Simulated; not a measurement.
**SiH2 (singlet): one geometry, many settings at distance Si1–H2 = 1.341 Å**

What do other methods and options give for SiH2 (singlet) at this geometry, and how long do they take?

Method: the settings change from run to run; program: unnamed code, Gaussian basis.

15 further runs of the same task are left out: 2 for a mislabelled method, 8 that didn't finish, 5 set aside as unsound or not needed.

## 1. What is computed

The geometry derives from a PBE0/def2-TZVP stationary point (not a proven minimum). One bond is set to the value named and the two fragments are kept rigid.

3 atoms, charge 0, spin multiplicity 1.

Atoms are counted from 1 here; the program's logs count them from 0.

Bond lengths: Si1–H2 1.341 Å, Si1–H3 1.526 Å. Angles: H2–Si1–H3 91.2°.

## 2. MRCISD+Q(relaxed)(2,4)/STO-3G

File in.yaml:

```yaml
crystal:
  periodic: [false, false, false]
  atoms:
    - {symbol: Si, position_ang: [0.000000, -0.067154, -0.004415]}
    - {symbol: H, position_ang: [0.000000, 0.871043, -0.962573]}
    - {symbol: H, position_ang: [0.000000, 1.000150, 1.085597]}
basis:
  gaussian: {orbitals: STO-3G}
correlation: {method: fic_mrcisd_q_relaxed, electrons: outside_noble_gas, active_space: {window: {electrons: 2, orbitals: 4}}}
```

Started as:

```console
dft run in.yaml --threads 1 --pin off --events-out ev --progress --plain --max-ram 2393MiB
```

Output:

```text
Functional definition: HF
  name "HF"
  cite "Fock, Z. Phys. 61, 126 (1930) doi:10.1007/BF01340294"
  parent pbe
  exchange = exact_x
  correlation = 0
116 factors; integrals over basis functions are off by at most 1.8e-5 eV
mean field evaluation 1: about -7800.1757 eV, gradient 5.2e0 eV
mean field evaluation 2: about -7800.1817 eV, gradient 5.2e0 eV
mean field evaluation 4: about -7800.3336 eV, gradient 2.0e-1 eV
mean field evaluation 8: about -7800.3338 eV, gradient 4.1e-6 eV
mean field -7800.33377094 eV, -286.6569788258 hartree, gradient 4.1e-6 eV, S^2 0.000000; 0 other end points of the search recorded, 0 dependent functions left out; unrestricted orbitals would lower it
reference -7800.33377094 eV, -286.6569788258 hartree; 8, 8 occupied and 3, 3 virtual orbitals, 116 factors
state -7800.79522852 eV, -286.6739370790 hartree
contracted CI cycle   1: correlation 0.00000000 eV, 0.0000000000 hartree, residual 5.61e0 eV
contracted CI cycle   2: correlation -0.84756566 eV, -0.0311474634 hartree, residual 8.19e-1 eV
contracted CI cycle   3: correlation -0.86573904 eV, -0.0318153228 hartree, residual 2.22e-1 eV
contracted CI cycle   4: correlation -0.86712899 eV, -0.0318664027 hartree, residual 8.40e-2 eV
contracted CI cycle   5: correlation -0.86732871 eV, -0.0318737423 hartree, residual 2.63e-2 eV
contracted CI cycle   6: correlation -0.86734843 eV, -0.0318744669 hartree, residual 7.18e-3 eV
contracted CI cycle   7: correlation -0.86734984 eV, -0.0318745188 hartree, residual 1.77e-3 eV
contracted CI cycle   8: correlation -0.86734994 eV, -0.0318745223 hartree, residual 6.50e-4 eV
state -7800.79522852 eV, -286.6739370790 hartree; corrected -7801.68447611 eV, -286.7066163253 hartree
Total energy: -7801.68447611 eV, -286.7066163253 hartree
```

It took 0.24 s on 1 thread of Arm Neoverse V1, shared host.

From the report: 10 determinants; active occupations 1.94, 0.05, 0.01, 0.00.

## 3. NEVPT4(SD)(6,3)/6-31++G**

File in.yaml:

```yaml
crystal:
  periodic: [false, false, false]
  atoms:
    - {symbol: Si, position_ang: [0.000000, -0.067154, -0.004415]}
    - {symbol: H, position_ang: [0.000000, 0.871043, -0.962573]}
    - {symbol: H, position_ang: [0.000000, 1.000150, 1.085597]}
basis:
  gaussian: {orbitals: "6-31++G**", fitting: {mean_field: def2-universal-jkfit}}
correlation: {method: fic_nevpt4_sd, electrons: valence, active_space: {window: {electrons: 6, orbitals: 3}}}
scf: {lower_state_search: off}
```

Same command.

Output:

```text
Functional definition: HF
  name "HF"
  cite "Fock, Z. Phys. 61, 126 (1930) doi:10.1007/BF01340294"
  parent pbe
  exchange = exact_x
  correlation = 0
these checks for a lower state are left out or cut short: stability, starts, cluster_reference, orbital_swaps, neighbouring_geometries, increment
164 factors; integrals over basis functions are off by at most 3.6e-1 eV
mean field evaluation 1: about -7890.7607 eV, gradient 7.2e0 eV
mean field evaluation 2: about -7891.0474 eV, gradient 2.0e0 eV
mean field evaluation 4: about -7891.0821 eV, gradient 8.5e-2 eV
mean field -7891.08219343 eV, -289.9919218411 hartree, gradient 1.3e-6 eV, S^2 0.000000; 0 other end points of the search recorded, 0 dependent functions left out
reference -7891.08219343 eV, -289.9919218411 hartree; 8, 8 occupied and 27, 27 virtual orbitals, 164 factors
state -7891.08219343 eV, -289.9919218411 hartree
state -7891.08219343 eV, -289.9919218411 hartree; corrected -7893.81606918 eV, -290.0923899216 hartree
Total energy: -7893.81606918 eV, -290.0923899216 hartree
Checks for a lower state left out: stability, starts, cluster_reference, orbital_swaps, neighbouring_geometries, increment
```

Wall time 0.18 s (1 thread of Arm Neoverse V1, shared host).

From the report: 1 determinant; active occupations 2.00, 2.00, 2.00.

## 4. CCSDT(Q)/B on UHF/6-31G*

File in.yaml:

```yaml
crystal:
  periodic: [false, false, false]
  atoms:
    - {symbol: Si, position_ang: [0.000000, -0.067154, -0.004415]}
    - {symbol: H, position_ang: [0.000000, 0.871043, -0.962573]}
    - {symbol: H, position_ang: [0.000000, 1.000150, 1.085597]}
basis:
  gaussian: {orbitals: "6-31G*"}
magnetization: {spin_polarized: true, initial_magnetization: 0}
correlation: {method: ccsdt_q_b, electrons: valence}
scf: {omitted_lower_state_checks: [cluster_reference]}
```

Same command.

Output (excerpt; [...] marks lines left out):

```text
Functional definition: HF
  name "HF"
  cite "Fock, Z. Phys. 61, 126 (1930) doi:10.1007/BF01340294"
  parent pbe
[...]
384 factors; integrals over basis functions are off by at most 3.4e-8 eV
[...]
mean field -7891.05154883 eV, -289.9907956726 hartree, gradient 1.6e-6 eV, S^2 0.367020; 4 other end points of the search recorded, 0 dependent functions left out
5 core orbitals not correlated: weight in the atoms' cores, before any rotation towards them, 1.000 or more for the frozen orbitals, at most 0.000 for the correlated occupied ones
reference -7891.05154883 eV, -289.9907956726 hartree; 3, 3 occupied and 15, 15 virtual orbitals, 384 factors
second order -1.63044813 eV of doubles, -0.00000000 eV of singles
cycle   1  -2.01722319 eV  change   -3.9e-1 eV  update   6.0e-2
[...]
cycle  18  -2.43549197 eV  change    2.2e-7 eV  update   1.3e-7
perturbative correction -0.00160840 eV, -0.0000591075 hartree
Total energy: -7893.48864919 eV, -290.0803574590 hartree
Checks for a lower state left out: cluster_reference
```

Run time: 1.2 s. Hardware: 1 thread of Arm Neoverse V1, shared host.

From the report: ⟨S²⟩ of the determinant 0.367 (pure singlet: 0.00); correlation -2.4371 eV; T1 0.114; largest double amplitude 0.14.

## 5. CCSD(T) on RHF/cc-pVDZ

File in.yaml:

```yaml
crystal:
  periodic: [false, false, false]
  atoms:
    - {symbol: Si, position_ang: [0.000000, -0.067154, -0.004415]}
    - {symbol: H, position_ang: [0.000000, 0.871043, -0.962573]}
    - {symbol: H, position_ang: [0.000000, 1.000150, 1.085597]}
basis:
  gaussian: {orbitals: cc-pVDZ, point_charges: [{charge: 0.50, position_ang: [4.968, 0.026, 0.186]}]}
magnetization: {spin_polarized: false}
correlation: {method: ccsd_t, electrons: all}
scf: {lower_state_search: off}
```

Launched as before.

Output (excerpt; [...] marks lines left out):

```text
Functional definition: HF
  name "HF"
  cite "Fock, Z. Phys. 61, 126 (1930) doi:10.1007/BF01340294"
  parent pbe
[...]
271 factors; integrals over basis functions are off by at most 1.3e-3 eV
[...]
mean field -7891.39164490 eV, -290.0032939726 hartree, gradient 8.4e-7 eV, S^2 0.000000; 0 other end points of the search recorded, 0 dependent functions left out
reference -7891.39164490 eV, -290.0032939726 hartree; 8, 8 occupied and 20, 20 virtual orbitals, 271 factors
second order -2.57486719 eV of doubles, -0.00000000 eV of singles
cycle   1  -3.09240934 eV  change   -5.2e-1 eV  update   6.2e-2
[...]
cycle   9  -3.33112574 eV  change   -7.1e-6 eV  update   1.6e-5
perturbative correction -0.06463506 eV, -0.0023752948 hartree
Total energy: -7894.78740571 eV, -290.1280858806 hartree
Checks for a lower state left out: stability, starts, cluster_reference, orbital_swaps, neighbouring_geometries, increment
```

Wall time 0.21 s (1 thread of Arm Neoverse V1, shared host).

From the report: correlation -3.3958 eV; T1 0.008; largest double amplitude 0.11.

## 6. NEVPT4(SD)(2,3)/def2-SVPD

File in.yaml:

```yaml
crystal:
  periodic: [false, false, false]
  atoms:
    - {symbol: Si, position_ang: [0.000000, -0.067154, -0.004415]}
    - {symbol: H, position_ang: [0.000000, 0.871043, -0.962573]}
    - {symbol: H, position_ang: [0.000000, 1.000150, 1.085597]}
basis:
  gaussian: {orbitals: def2-SVPD}
correlation: {method: fic_nevpt4_sd, electrons: valence, active_space: {window: {electrons: 2, orbitals: 3}}}
```

Launched as before.

Output:

```text
Functional definition: HF
  name "HF"
  cite "Fock, Z. Phys. 61, 126 (1930) doi:10.1007/BF01340294"
  parent pbe
  exchange = exact_x
  correlation = 0
389 factors; integrals over basis functions are off by at most 1.0e-3 eV
mean field evaluation 1: about -7888.6533 eV, gradient 7.3e0 eV
mean field evaluation 2: about -7888.6533 eV, gradient 7.3e0 eV
mean field evaluation 4: about -7888.9667 eV, gradient 4.0e-1 eV
mean field evaluation 8: about -7888.9683 eV, gradient 1.2e-4 eV
mean field -7888.96830358 eV, -289.9142378218 hartree, gradient 1.7e-6 eV, S^2 0.000000; 0 other end points of the search recorded, 0 dependent functions left out; unrestricted orbitals would lower it
reference -7888.96830358 eV, -289.9142378218 hartree; 8, 8 occupied and 32, 32 virtual orbitals, 389 factors
state -7889.75029487 eV, -289.9429754716 hartree
state -7889.75029487 eV, -289.9429754716 hartree; corrected -7892.25577667 eV, -290.0350502294 hartree
Total energy: -7892.25577667 eV, -290.0350502294 hartree
```

It took 0.63 s on 1 thread of Arm Neoverse V1, shared host.

From the report: 5 determinants; active occupations 1.89, 0.08, 0.02.

## 7. NEVPT4(SD)(4,5)/cc-pVDZ

in.yaml, as its differences from that of step 6:

```diff
@@ -7,3 +7,3 @@
 basis:
-  gaussian: {orbitals: def2-SVPD}
-correlation: {method: fic_nevpt4_sd, electrons: valence, active_space: {window: {electrons: 2, orbitals: 3}}}
+  gaussian: {orbitals: cc-pVDZ}
+correlation: {method: fic_nevpt4_sd, electrons: outside_noble_gas, active_space: {window: {electrons: 4, orbitals: 5}}}
```

Launched as before.

Output:

```text
Functional definition: HF
  name "HF"
  cite "Fock, Z. Phys. 61, 126 (1930) doi:10.1007/BF01340294"
  parent pbe
  exchange = exact_x
  correlation = 0
271 factors; integrals over basis functions are off by at most 1.1e-3 eV
mean field evaluation 1: about -7891.1508 eV, gradient 7.1e0 eV
mean field evaluation 2: about -7891.1522 eV, gradient 7.1e0 eV
mean field evaluation 4: about -7891.4441 eV, gradient 3.2e-1 eV
mean field evaluation 8: about -7891.4448 eV, gradient 2.5e-6 eV
mean field -7891.44484082 eV, -290.0052488868 hartree, gradient 6.8e-7 eV, S^2 0.000000; 0 other end points of the search recorded, 0 dependent functions left out; unrestricted orbitals would lower it
reference -7891.44484082 eV, -290.0052488868 hartree; 8, 8 occupied and 20, 20 virtual orbitals, 271 factors
state -7892.59396747 eV, -290.0474785123 hartree
state -7892.59396747 eV, -290.0474785123 hartree; corrected -7894.60042234 eV, -290.1212143687 hartree
Total energy: -7894.60042234 eV, -290.1212143687 hartree
```

Wall time 0.66 s (1 thread of Arm Neoverse V1, shared host).

From the report: 52 determinants; active occupations 1.98, 1.90, 0.08, 0.03, 0.01.

## 8. MP2 on RHF/cc-pVTZ-DK

File in.yaml:

```yaml
crystal:
  periodic: [false, false, false]
  atoms:
    - {symbol: Si, position_ang: [0.000000, -0.067154, -0.004415]}
    - {symbol: H, position_ang: [0.000000, 0.871043, -0.962573]}
    - {symbol: H, position_ang: [0.000000, 1.000150, 1.085597]}
basis:
  gaussian: {orbitals: cc-pVTZ-DK}
magnetization: {spin_polarized: false}
correlation: {method: mp2, electrons: outside_noble_gas}
accuracy: high
scf: {lower_state_search: light}
```

Same command.

Output:

```text
Functional definition: HF
  name "HF"
  cite "Fock, Z. Phys. 61, 126 (1930) doi:10.1007/BF01340294"
  parent pbe
  exchange = exact_x
  correlation = 0
964 factors; integrals over basis functions are off by at most 4.0e-9 eV
mean field evaluation 1: about -7907.8352 eV, gradient 7.9e0 eV
mean field evaluation 2: about -7907.8376 eV, gradient 7.9e0 eV
mean field evaluation 4: about -7908.1930 eV, gradient 4.6e-1 eV
mean field evaluation 8: about -7908.1943 eV, gradient 3.5e-4 eV
mean field -7908.19432329 eV, -290.6207810141 hartree, gradient 4.0e-8 eV, S^2 0.000000; 0 other end points of the search recorded, 0 dependent functions left out; unrestricted orbitals would lower it
mean field evaluation 16: about -7908.3197 eV, gradient 1.4e-1 eV
5 core orbitals not correlated: weight in the atoms' cores, before any rotation towards them, 1.000 or more for the frozen orbitals, at most 0.000 for the correlated occupied ones
reference -7908.19432329 eV, -290.6207810141 hartree; 3, 3 occupied and 54, 54 virtual orbitals, 964 factors
second order -2.97955083 eV of doubles, -0.00000000 eV of singles
Total energy: -7911.17387411 eV, -290.7302774875 hartree
Relativity: scalar
```

Run time: 0.63 s. Hardware: 1 thread of Arm Neoverse V1, shared host.

## 9. CCSDT(Q)/B on RHF/6-31G*

File in.yaml:

```yaml
crystal:
  periodic: [false, false, false]
  atoms:
    - {symbol: Si, position_ang: [0.000000, -0.067154, -0.004415]}
    - {symbol: H, position_ang: [0.000000, 0.871043, -0.962573]}
    - {symbol: H, position_ang: [0.000000, 1.000150, 1.085597]}
basis:
  gaussian: {orbitals: "6-31G*", fitting: {mean_field: def2-universal-jkfit}, point_charges: [{charge: -1.00, position_ang: [3.849, -0.612, -0.148]}]}
magnetization: {spin_polarized: false}
correlation: {method: ccsdt_q_b, electrons: outside_noble_gas}
output: {forces: true}
```

Same command.

Output (excerpt; [...] marks lines left out):

```text
Functional definition: HF
  name "HF"
  cite "Fock, Z. Phys. 61, 126 (1930) doi:10.1007/BF01340294"
  parent pbe
[...]
164 factors; integrals over basis functions are off by at most 9.1e-2 eV
[...]
mean field -7891.31602968 eV, -290.0005151645 hartree, gradient 5.8e-7 eV, S^2 0.000000; 0 other end points of the search recorded, 0 dependent functions left out; unrestricted orbitals would lower it
5 core orbitals not correlated: weight in the atoms' cores, before any rotation towards them, 1.000 or more for the frozen orbitals, at most 0.000 for the correlated occupied ones
reference -7891.31602968 eV, -290.0005151645 hartree; 3, 3 occupied and 15, 15 virtual orbitals, 164 factors
second order -1.79105548 eV of doubles, -0.00000000 eV of singles
cycle   1  -2.21043243 eV  change   -4.2e-1 eV  update   6.1e-2
[...]
cycle  14  -2.48543992 eV  change   -6.9e-7 eV  update   3.4e-7
perturbative correction -0.00133609 eV, -0.0000491003 hartree
[...]
Total energy: -7893.80280569 eV, -290.0919024972 hartree
Atom 0 at     0.000000    -0.067154    -0.004415 Å, force     0.028181    -3.318852     3.176452 eV/Å
Atom 1 at     0.000000     0.871043    -0.962573 Å, force     0.141847     3.151240    -3.365501 eV/Å
Atom 2 at     0.000000     1.000150     1.085597 Å, force     0.090690     0.070983     0.188951 eV/Å
Dipole moment:     0.204020     0.099356    -0.084147 e Å
```

Run time: 1.2 s. Hardware: 1 thread of Arm Neoverse V1, shared host.

From the report: correlation -2.4868 eV; T1 0.014; largest double amplitude 0.11.

## 10. CCSDT(Q) on RHF/cc-pVDZ

File in.yaml:

```yaml
crystal:
  periodic: [false, false, false]
  atoms:
    - {symbol: Si, position_ang: [0.000000, -0.067154, -0.004415]}
    - {symbol: H, position_ang: [0.000000, 0.871043, -0.962573]}
    - {symbol: H, position_ang: [0.000000, 1.000150, 1.085597]}
basis:
  gaussian: {orbitals: cc-pVDZ}
magnetization: {spin_polarized: false}
correlation: {method: ccsdt_q, electrons: all, diis_vectors: 1}
```

Same command.

Output (excerpt; [...] marks lines left out):

```text
Functional definition: HF
  name "HF"
  cite "Fock, Z. Phys. 61, 126 (1930) doi:10.1007/BF01340294"
  parent pbe
[...]
519 factors; integrals over basis functions are off by at most 2.0e-7 eV
[...]
mean field -7891.44486377 eV, -290.0052497302 hartree, gradient 6.6e-7 eV, S^2 0.000000; 0 other end points of the search recorded, 0 dependent functions left out; unrestricted orbitals would lower it
reference -7891.44486377 eV, -290.0052497302 hartree; 8, 8 occupied and 20, 20 virtual orbitals, 519 factors
second order -2.57177581 eV of doubles, -0.00000000 eV of singles
cycle   1  -3.08846335 eV  change   -5.2e-1 eV  update   6.5e-2
[...]
cycle  19  -3.40423857 eV  change   -6.9e-7 eV  update   1.0e-6
perturbative correction -0.00255722 eV, -0.0000939759 hartree
Total energy: -7894.85165956 eV, -290.1304471661 hartree
```

It took 4.1 s on 1 thread of Arm Neoverse V1, shared host.

From the report: correlation -3.4068 eV; T1 0.008; largest double amplitude 0.12.

## 11. The runs in one table

Where basis and cores are those of an earlier FCI/cc-pVDZ run (-7894.6860 eV), and the state is the same kind, the miss against it is given.

```csv
level,correlated,functions,energy (eV),from FCI (meV),time
"MRCISD+Q(relaxed)(2,4)/STO-3G",outside noble gas,11,-7801.6845,,0.24 s
"NEVPT4(SD)(6,3)/6-31++G**",valence,35,-7893.8161,,0.18 s
CCSDT(Q)/B on UHF/6-31G*,valence,23,-7893.4886,,1.2 s
CCSD(T) on RHF/cc-pVDZ (beside a point charge),all,28,-7894.7874,,0.21 s
"NEVPT4(SD)(2,3)/def2-SVPD",valence,40,-7892.2558,,0.63 s
"NEVPT4(SD)(4,5)/cc-pVDZ",outside noble gas,28,-7894.6004,85.6,0.66 s
MP2 on RHF/cc-pVTZ-DK,outside noble gas,62,-7911.1739,,0.63 s
CCSDT(Q)/B on RHF/6-31G* (beside a point charge),outside noble gas,23,-7893.8028,,1.2 s
CCSDT(Q) on RHF/cc-pVDZ,all,28,-7894.8517,,4.1 s
```

## 12. Summary of results

| quantity | value |
| --- | --- |
| runs | 9 |
| quickest | NEVPT4(SD)(6,3)/6-31++G**, 0.18 s |
| slowest | CCSDT(Q) on RHF/cc-pVDZ, 4.1 s |

Total energies in different bases, with other cores or another treatment of relativity can't be set against each other. CCSDT(Q) on RHF/cc-pVDZ took 23 times as long as NEVPT4(SD)(6,3)/6-31++G**; the jobs differ in more than the method.
